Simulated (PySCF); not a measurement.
PySCF input (TPSS/def2-TZVPD):

```python
from pyscf import gto, scf, dft

mol = gto.M(
    atom='''
    C    -0.00000000   -0.00000000   -0.62165074
    C     0.00000000    0.00000000    0.62165074
    H     0.00000000    0.00000000    1.70119702
    H    -0.00000000   -0.00000000   -1.70119702
    ''',
    basis='def2-tzvpd',
    charge=1,
    spin=1,
    symmetry='D2h',
    verbose=4,
)

mf = dft.UKS(mol, xc='tpss').density_fit(auxbasis='def2-universal-jkfit')
mf.grids.level = 3
mf.conv_tol = 1e-9
mf.max_cycle = 100
mf.max_memory = 1500
mf.kernel()
if not mf.converged:
    mf = mf.newton()
    mf.kernel(mf.make_rdm1())
mf.analyze()
```

Output:

```
PySCF version 2.14.0

[INPUT] verbose = 4
[INPUT] num. atoms = 4
[INPUT] num. electrons = 13
[INPUT] charge = 1
[INPUT] spin (= nelec alpha-beta = 2S) = 1
[INPUT] symmetry D2h subgroup None
[INPUT] Mole.unit = angstrom
[INPUT] Symbol           X                Y                Z      unit          X                Y                Z       unit  Magmom
[INPUT]  1 C      0.000000000000   0.000000000000  -0.621650740000 AA    0.000000000000   0.000000000000  -1.174749643733 Bohr   0.0
[INPUT]  2 C      0.000000000000   0.000000000000   0.621650740000 AA    0.000000000000   0.000000000000   1.174749643733 Bohr   0.0
[INPUT]  3 H      0.000000000000   0.000000000000   1.701197020000 AA    0.000000000000   0.000000000000   3.214796451726 Bohr   0.0
[INPUT]  4 H      0.000000000000   0.000000000000  -1.701197020000 AA    0.000000000000   0.000000000000  -3.214796451726 Bohr   0.0

nuclear repulsion = 24.0939303373249
point group symmetry = Dooh, use subgroup D2h
symmetry origin: [0. 0. 0.]
symmetry axis x: [1. 0. 0.]
symmetry axis y: [0. 1. 0.]
symmetry axis z: [0. 0. 1.]
num. orbitals of irrep Ag = 22
num. orbitals of irrep B1g = 4
num. orbitals of irrep B2g = 10
num. orbitals of irrep B3g = 10
num. orbitals of irrep Au = 4
num. orbitals of irrep B1u = 22
num. orbitals of irrep B2u = 10
num. orbitals of irrep B3u = 10
number of shells = 36
number of NR pGTOs = 126
number of NR cGTOs = 92
basis = def2-tzvpd
ecp = {}

******** <class 'pyscf.df.df_jk.DFSymAdaptedUKS'> ********
method = DFSymAdaptedUKS
initial guess = minao
damping factor = 0
level_shift factor = 0
DIIS = <class 'pyscf.scf.diis.CDIIS'>
diis_start_cycle = 1
diis_space = 8
diis_damp = 0
SCF conv_tol = 1e-09
SCF conv_tol_grad = None
SCF max_cycles = 100
direct_scf = False
number electrons alpha = 7  beta = 6
XC library pyscf.dft.libxc version 7.1.2
    S. Lehtola, C. Steigemann, M. J. T. Oliveira, and M. A. L. Marques,  SoftwareX 7, 1–5 (2018)
XC functionals = tpss
    J. Tao, J. P. Perdew, V. N. Staroverov, and G. E. Scuseria,  Phys. Rev. Lett. 91, 146401 (2003)
    J. P. Perdew, J. Tao, V. N. Staroverov, and G. E. Scuseria,  J. Chem. Phys. 120, 6898 (2004)
    J. Tao, J. P. Perdew, V. N. Staroverov, and G. E. Scuseria,  Phys. Rev. Lett. 91, 146401 (2003)
    J. P. Perdew, J. Tao, V. N. Staroverov, and G. E. Scuseria,  J. Chem. Phys. 120, 6898 (2004)
radial grids:
    Treutler-Ahlrichs [JCP 102, 346 (1995); DOI:10.1063/1.469408] (M4) radial grids

becke partition: Becke, JCP 88, 2547 (1988); DOI:10.1063/1.454033
[...]
beta  HOMO (B2u) = -0.587705299259601  LUMO (B3u) = -0.551231721567196
  HOMO = -0.58770529926  LUMO = -0.551231721567  gap/eV = 0.99250
Extra cycle  E= -76.9651107305691  delta_E= -7.53e-13  |g|= 3.28e-07  |ddm|= 4.76e-06
converged SCF energy = -76.9651107305691  <S^2> = 0.75290532  2S+1 = 2.0029032
**** SCF Summaries ****
Total Energy =                         -76.965110730569052
Nuclear Repulsion Energy =              24.093930337324892
One-electron Energy =                 -145.698177503470077
Two-electron Energy =                   44.639136435576134
Two-electron Coulomb Energy =           55.839982382332593
DFT Exchange-Correlation Energy =      -11.200845946756461
HOMO-LUMO gap [eV] =                     0.992496602118481
Wave-function symmetry = B3u
alpha occupancy for each irrep:     Ag  B1g  B2g  B3g   Au  B1u  B2u  B3u
                                     3    0    0    0    0    2    1    1
beta  occupancy for each irrep:     Ag  B1g  B2g  B3g   Au  B1u  B2u  B3u
                                     3    0    0    0    0    2    1    0
**** MO energy ****
alpha MO #1 (Ag #1), energy= -10.3895710299406 occ= 1
alpha MO #2 (B1u #1), energy= -10.3880925671698 occ= 1
alpha MO #3 (Ag #2), energy= -1.0736508314801 occ= 1
alpha MO #4 (B1u #2), energy= -0.850782360840434 occ= 1
alpha MO #5 (Ag #3), energy= -0.780480784689573 occ= 1
alpha MO #6 (B3u #1), energy= -0.642861004339318 occ= 1
alpha MO #7 (B2u #1), energy= -0.60154742193998 occ= 1
alpha MO #8 (B2g #1), energy= -0.360778469073714 occ= 0
alpha MO #9 (B3g #1), energy= -0.328639474608259 occ= 0
alpha MO #10 (B1u #3), energy= -0.207945225162138 occ= 0
alpha MO #11 (Ag #4), energy= -0.169138497866026 occ= 0
alpha MO #12 (Ag #5), energy= -0.154587145933385 occ= 0
alpha MO #13 (B1u #4), energy= -0.0913645832345473 occ= 0
alpha MO #14 (B3u #2), energy= -0.0780207423939142 occ= 0
alpha MO #15 (B2u #2), energy= -0.0680687873509505 occ= 0
alpha MO #16 (B1g #1), energy= -0.0407329240593834 occ= 0
alpha MO #17 (Ag #6), energy= -0.0403890074914841 occ= 0
alpha MO #18 (B2g #2), energy= -0.0217164811397363 occ= 0
alpha MO #19 (B3g #2), energy= -0.0140408892889505 occ= 0
alpha MO #20 (Ag #7), energy= 0.0453501464360461 occ= 0
alpha MO #21 (B1u #5), energy= 0.0532510094612277 occ= 0
alpha MO #22 (B3u #3), energy= 0.0604985398156009 occ= 0
alpha MO #23 (Ag #8), energy= 0.0609284437178149 occ= 0
alpha MO #24 (B2u #3), energy= 0.0709136021395539 occ= 0
alpha MO #25 (B1u #6), energy= 0.0903487269803247 occ= 0
alpha MO #26 (Au #1), energy= 0.0906174197212839 occ= 0
alpha MO #27 (B1u #7), energy= 0.107784481914654 occ= 0
alpha MO #28 (B2g #3), energy= 0.166388064640443 occ= 0
alpha MO #29 (B3g #3), energy= 0.169041051856547 occ= 0
alpha MO #30 (Ag #9), energy= 0.251837877894548 occ= 0
alpha MO #31 (B3u #4), energy= 0.252133263020751 occ= 0
alpha MO #32 (B2u #4), energy= 0.259885065997525 occ= 0
alpha MO #33 (B1u #8), energy= 0.299800907318435 occ= 0
alpha MO #34 (B2g #4), energy= 0.351101228304268 occ= 0
alpha MO #35 (B3g #4), energy= 0.364197506719003 occ= 0
alpha MO #36 (Ag #10), energy= 0.386131077623393 occ= 0
alpha MO #37 (B1u #9), energy= 0.418146952100301 occ= 0
alpha MO #38 (B1g #2), energy= 0.438848166824292 occ= 0
alpha MO #39 (Ag #11), energy= 0.439714599893287 occ= 0
alpha MO #40 (Ag #12), energy= 0.44542605914295 occ= 0
alpha MO #41 (B1u #10), energy= 0.555818202676974 occ= 0
alpha MO #42 (B3u #5), energy= 0.584886212539519 occ= 0
alpha MO #43 (B2u #5), energy= 0.604584885785314 occ= 0
alpha MO #44 (B1u #11), energy= 0.67528504091387 occ= 0
alpha MO #45 (Au #2), energy= 0.696635931283304 occ= 0
alpha MO #46 (B1u #12), energy= 0.697433990690776 occ= 0
alpha MO #47 (B2g #5), energy= 0.825848925735207 occ= 0
alpha MO #48 (B3g #5), energy= 0.840391422410086 occ= 0
alpha MO #49 (Ag #13), energy= 1.06557690164837 occ= 0
alpha MO #50 (B3u #6), energy= 1.06762766650103 occ= 0
alpha MO #51 (B2u #6), energy= 1.09557894860412 occ= 0
alpha MO #52 (B1u #13), energy= 1.33225261439966 occ= 0
alpha MO #53 (Ag #14), energy= 1.39059422442269 occ= 0
alpha MO #54 (B2g #6), energy= 1.46273512440401 occ= 0
alpha MO #55 (B3g #6), energy= 1.48731932374376 occ= 0
alpha MO #56 (B1u #14), energy= 1.51465132774655 occ= 0
alpha MO #57 (B3u #7), energy= 1.65795071828161 occ= 0
alpha MO #58 (B2u #7), energy= 1.67094064272784 occ= 0
alpha MO #59 (Ag #15), energy= 1.67308329502685 occ= 0
alpha MO #60 (B1u #15), energy= 2.01981516923393 occ= 0
alpha MO #61 (B1g #3), energy= 2.107304755328 occ= 0
alpha MO #62 (Ag #16), energy= 2.10819669886369 occ= 0
alpha MO #63 (B2g #7), energy= 2.13570273983241 occ= 0
alpha MO #64 (B3g #7), energy= 2.1466734548582 occ= 0
alpha MO #65 (B2u #8), energy= 2.15387964292931 occ= 0
alpha MO #66 (B3u #8), energy= 2.15389963487772 occ= 0
alpha MO #67 (B3u #9), energy= 2.38161213251202 occ= 0
alpha MO #68 (B2u #9), energy= 2.41256677698044 occ= 0
alpha MO #69 (Ag #17), energy= 2.41334122154537 occ= 0
alpha MO #70 (B3g #8), energy= 2.54336385716547 occ= 0
alpha MO #71 (B2g #8), energy= 2.54339125532614 occ= 0
alpha MO #72 (Ag #18), energy= 2.59914595458772 occ= 0
alpha MO #73 (B1u #16), energy= 2.59925518696076 occ= 0
alpha MO #74 (B1g #4), energy= 2.68506058798554 occ= 0
alpha MO #75 (Ag #19), energy= 2.68684378395185 occ= 0
alpha MO #76 (B2g #9), energy= 2.70235209034319 occ= 0
alpha MO #77 (B3g #9), energy= 2.72821107146808 occ= 0
alpha MO #78 (Au #3), energy= 2.77877174774063 occ= 0
alpha MO #79 (B1u #17), energy= 2.77893187712785 occ= 0
alpha MO #80 (B1u #18), energy= 2.9705372888326 occ= 0
alpha MO #81 (Au #4), energy= 3.17395160713027 occ= 0
alpha MO #82 (B1u #19), energy= 3.17423174433992 occ= 0
alpha MO #83 (Ag #20), energy= 3.31812223140237 occ= 0
alpha MO #84 (B3u #10), energy= 3.44970397408782 occ= 0
alpha MO #85 (B2u #10), energy= 3.47915356997607 occ= 0
alpha MO #86 (B2g #10), energy= 4.32193707197887 occ= 0
alpha MO #87 (B3g #10), energy= 4.3557481013552 occ= 0
alpha MO #88 (B1u #20), energy= 4.39157613040592 occ= 0
alpha MO #89 (B1u #21), energy= 4.64815977772923 occ= 0
alpha MO #90 (Ag #21), energy= 5.13643638811178 occ= 0
alpha MO #91 (Ag #22), energy= 21.7937568027427 occ= 0
alpha MO #92 (B1u #22), energy= 22.3256114498948 occ= 0
beta  MO #1 (Ag #1), energy= -10.3807620418696 occ= 1
beta  MO #2 (B1u #1), energy= -10.3792287703965 occ= 1
beta  MO #3 (Ag #2), energy= -1.03590525277379 occ= 1
beta  MO #4 (B1u #2), energy= -0.837440237627234 occ= 1
beta  MO #5 (Ag #3), energy= -0.775864799791719 occ= 1
beta  MO #6 (B2u #1), energy= -0.587705299259601 occ= 1
beta  MO #7 (B3u #1), energy= -0.551231721567196 occ= 0
beta  MO #8 (B3g #1), energy= -0.313687991896505 occ= 0
beta  MO #9 (B2g #1), energy= -0.288934080819538 occ= 0
beta  MO #10 (B1u #3), energy= -0.189057654153409 occ= 0
[...]
```
